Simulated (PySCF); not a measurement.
C₂H₃O₂, charge -1, singlet, at the geometry of the source list (in this run its highest filled SCF level lies above zero, so its values depend strongly on the basis, on diffuse functions most of all); DF-BLYP/cc-pVDZ run with PySCF.

The PySCF input:
```python
from pyscf import gto, scf, dft

mol = gto.M(
    atom='''
C    -1.055288   -0.067338    0.000000
O    -0.835098   -1.261681    0.000000
O    -0.124079    0.903369    0.000000
H    -2.052439    0.391126    0.000000
C     1.232820    0.413815    0.000000
H     1.417042   -0.189644    0.889397
H     1.417042   -0.189644   -0.889397
''',
    basis='cc-pvdz',
    charge=-1,
    spin=0,
    verbose=4,
)

mf = dft.RKS(mol)
mf.xc = 'blyp'
mf = mf.density_fit(auxbasis='def2-universal-jkfit')
mf.kernel()
```

Q: Predict the main parts of the log of this PySCF run.

A: 
```
PySCF version 2.14.0

[INPUT] verbose = 4
[INPUT] num. atoms = 7
[INPUT] num. electrons = 32
[INPUT] charge = -1
[INPUT] spin (= nelec alpha-beta = 2S) = 0
[INPUT] symmetry False subgroup None
[INPUT] Mole.unit = angstrom
[INPUT] Symbol           X                Y                Z      unit          X                Y                Z       unit  Magmom
[INPUT]  1 C     -1.055288000000  -0.067338000000   0.000000000000 AA   -1.994205302540  -0.127250377776   0.000000000000 Bohr   0.0
[INPUT]  2 O     -0.835098000000  -1.261681000000   0.000000000000 AA   -1.578106507172  -2.384231546567   0.000000000000 Bohr   0.0
[INPUT]  3 O     -0.124079000000   0.903369000000   0.000000000000 AA   -0.234475327810   1.707119999422   0.000000000000 Bohr   0.0
[INPUT]  4 H     -2.052439000000   0.391126000000   0.000000000000 AA   -3.878547597376   0.739121020197   0.000000000000 Bohr   0.0
[INPUT]  5 C      1.232820000000   0.413815000000   0.000000000000 AA    2.329692160886   0.781997016237   0.000000000000 Bohr   0.0
[INPUT]  6 H      1.417042000000  -0.189644000000   0.889397000000 AA    2.677821287006  -0.358375221167   1.680716746010 Bohr   0.0
[INPUT]  7 H      1.417042000000  -0.189644000000  -0.889397000000 AA    2.677821287006  -0.358375221167  -1.680716746010 Bohr   0.0

nuclear repulsion = 114.081714560255
number of shells = 29
number of NR pGTOs = 125
number of NR cGTOs = 71
basis = cc-pvdz
ecp = {}

******** <class 'pyscf.df.df_jk.DFRKS'> ********
method = DFRKS
initial guess = minao
damping factor = 0
level_shift factor = 0
DIIS = <class 'pyscf.scf.diis.CDIIS'>
diis_start_cycle = 1
diis_space = 8
diis_damp = 0
SCF conv_tol = 1e-09
SCF conv_tol_grad = None
SCF max_cycles = 50
direct_scf = False
XC library pyscf.dft.libxc version 7.1.2
    S. Lehtola, C. Steigemann, M. J. T. Oliveira, and M. A. L. Marques,  SoftwareX 7, 1–5 (2018)
XC functionals = blyp
    A. D. Becke,  Phys. Rev. A 38, 3098 (1988)
    C. Lee, W. Yang, and R. G. Parr,  Phys. Rev. B 37, 785 (1988)
    B. Miehlich, A. Savin, H. Stoll, and H. Preuss,  Chem. Phys. Lett. 157, 200 (1989)
radial grids:
    Treutler-Ahlrichs [JCP 102, 346 (1995); DOI:10.1063/1.469408] (M4) radial grids

becke partition: Becke, JCP 88, 2547 (1988); DOI:10.1063/1.454033
pruning grids: <function nwchem_prune>
grids dens level: 3
symmetrized grids: False
atomic radii adjust function: <function treutler_atomic_radii_adjust>
small_rho_cutoff = 0
Set gradient conv threshold to 3.16228e-05
Initial guess from minao.
tot grids = 85824
init E= -228.746331439505
  HOMO = -0.211905129869522  LUMO = -0.0882695536217568  gap/eV = 3.36430
cycle= 1 E= -228.073089692201  delta_E= 0.673  |g|= 1.09  |ddm|= 2.67
  HOMO = 0.213502034355221  LUMO = 0.28122809749657  gap/eV = 1.84292
cycle= 2 E= -225.714055810466  delta_E= 2.36  |g|= 2.83  |ddm|= 14.8
  HOMO = 0.069579621535786  LUMO = 0.238512583354109  gap/eV = 4.59690
cycle= 3 E= -228.255805978465  delta_E= -2.54  |g|= 0.525  |ddm|= 14.7
  HOMO = 0.134068519726767  LUMO = 0.180737655296633  gap/eV = 1.26993
cycle= 4 E= -228.324747454286  delta_E= -0.0689  |g|= 0.139  |ddm|= 0.659
  HOMO = 0.141184225674134  LUMO = 0.178588750714234  gap/eV = 1.01783
cycle= 5 E= -228.327080617006  delta_E= -0.00233  |g|= 0.129  |ddm|= 0.401
  HOMO = 0.144552891574852  LUMO = 0.184093426983629  gap/eV = 1.07595
cycle= 6 E= -228.329092427899  delta_E= -0.00201  |g|= 0.0788  |ddm|= 0.135
  HOMO = 0.150598958374563  LUMO = 0.182949284035088  gap/eV = 0.88030
cycle= 7 E= -228.330392863996  delta_E= -0.0013  |g|= 0.0171  |ddm|=  0.1
  HOMO = 0.147918970680381  LUMO = 0.181605288053213  gap/eV = 0.91665
cycle= 8 E= -228.330470295807  delta_E= -7.74e-05  |g|= 0.00213  |ddm|= 0.0411
  HOMO = 0.147931166063321  LUMO = 0.181801645549911  gap/eV = 0.92166
cycle= 9 E= -228.33047134542  delta_E= -1.05e-06  |g|= 0.000406  |ddm|= 0.00251
  HOMO = 0.147964626985663  LUMO = 0.181764639812722  gap/eV = 0.91975
cycle= 10 E= -228.330471393354  delta_E= -4.79e-08  |g|= 6.12e-05  |ddm|= 0.000979
  HOMO = 0.147970748709469  LUMO = 0.181763515746024  gap/eV = 0.91955
cycle= 11 E= -228.33047139448  delta_E= -1.13e-09  |g|= 1.33e-05  |ddm|= 0.000221
  HOMO = 0.147970061382778  LUMO = 0.18176424806791  gap/eV = 0.91959
cycle= 12 E= -228.330471394531  delta_E= -5.06e-11  |g|= 2.66e-06  |ddm|= 2.35e-05
  HOMO = 0.147969777623289  LUMO = 0.181764846208315  gap/eV = 0.91961
Extra cycle  E= -228.33047139453  delta_E= 9.09e-13  |g|= 3.18e-06  |ddm|= 1.13e-05
converged SCF energy = -228.33047139453
```
